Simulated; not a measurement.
Elastic constant C44 of some fcc solids

Method: LDA (PAW). References are measured values at low temperature.

Values in GPa.

```
solid   reference   LDA  error (%)
------  ---------  ----  ---------
fcc Pd      71.2¶  79.0      +11.0
fcc Pt       77.4  80.2       +3.6
fcc Al       31.6  30.2       -4.4
fcc Ni        132   161        +22
fcc Cu      81.8¶   102        +25
fcc Ag       51.1  61.9        +21
fcc Au      45.4¶  40.9       -9.9
```

Over these 7 solids the mean error is +9.7 %, the mean absolute error 13.8 % (median 11.0 %), and the worst case fcc Cu at +25 %; the value is too high in 5 of 7 cases.

All these references are low-temperature values that still hold zero-point motion.

Spin–orbit coupling is left out, also for the solids with elements from indium on (fcc Pt, fcc Au); its size isn't shown.

¶ marks references of a special kind: fcc Pd, 71.2 GPa (measured, 0 K, extrapolated to 0 K; zero-point effects included; as tabulated in Malica and Corso (2021), arXiv:2109.00459); fcc Cu, 81.8 GPa (measured, 0 K, extrapolated to 0 K; zero-point effects included; as tabulated in Malica and Corso (2021), arXiv:2109.00459); fcc Au, 45.4 GPa (measured, 0 K, extrapolated to 0 K; zero-point effects included; as tabulated in Malica and Corso (2021), arXiv:2109.00459).

Differences are worked out from the printed values.

Each level is taken at its own relaxed cell. The program's density-functional and Hartree–Fock values are scalar-relativistic unless marked +SOC, with PAW data made under PBE.

The program's runs of these crystals have no spin polarisation, but for fcc Ni.

Density-functional runs with spin start from parallel moments for fcc Ni.

Not in this set, of the fcc solids with a reference value in our tables and a result at some level: 4 for a reference at room or unstated temperature. These can be a level's best or worst cases. Solids without a released value at any level aren't counted. Layered and molecular crystals are counted apart. The metals Ce to Yb are counted apart.

References as tabulated in Li et al. (2021), arXiv:2102.01972; Malica and Corso (2021), arXiv:2109.00459.
